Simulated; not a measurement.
According to PBE (plane waves, PAW), ZrS2 in the CdI2 type structure (P-3m1) relaxes to a = 3.686 Å, c = 6.763 Å. Zr has 6 nearest neighbours from 2.57 Å (octahedral); S has 3 nearest neighbours from 2.57 Å (trigonal pyramidal). Against the elements it lies at -1566 meV/atom, with no fitted shifts.

The Kohn–Sham gap is 1.14 eV (indirect). The valence maximum lies at Γ and the conduction minimum at L (3 equivalent valleys). Electrons at the band edge weigh 0.30, 1.5, 3.5 mₑ (principal values).

Measured, for comparison: gap (eV) 1.70 [fundamental, indirect; temperature not stated; as given in Miłosz Rybak, Tomasz Woźniak, Magdalena Birowska et al., Nanomaterials (2022), arXiv:2210.12074] against 1.14 (no spin–orbit coupling); a (Å) 3.662 [temperature not stated; as given in Torbjörn Björkman, The Journal of Chemical Physics (2014), arXiv:1406.2436] against 3.686; c (Å) 5.805 [temperature not stated; as given in Torbjörn Björkman, The Journal of Chemical Physics (2014), arXiv:1406.2436] against 6.763 (so far off that another phase or state, or a fault of the measured value, is possible). The calculation is for a static lattice.

The cell was relaxed with PBE under the symmetry of its start. No spin polarisation was allowed. The volume lies over 15 % above that of the usual cell of this phase: another minimum, or an error of the functional. A crystal of weakly bound layers computed without a dispersion correction: the cell and the soft elastic constants depend strongly on that. The references are the lowest solids computed at this level, not always the standard phases. Scalar-relativistic: spin–orbit coupling is off unless named, which matters more the heavier the elements.

Potentials: the later of the program's two PAW sets.
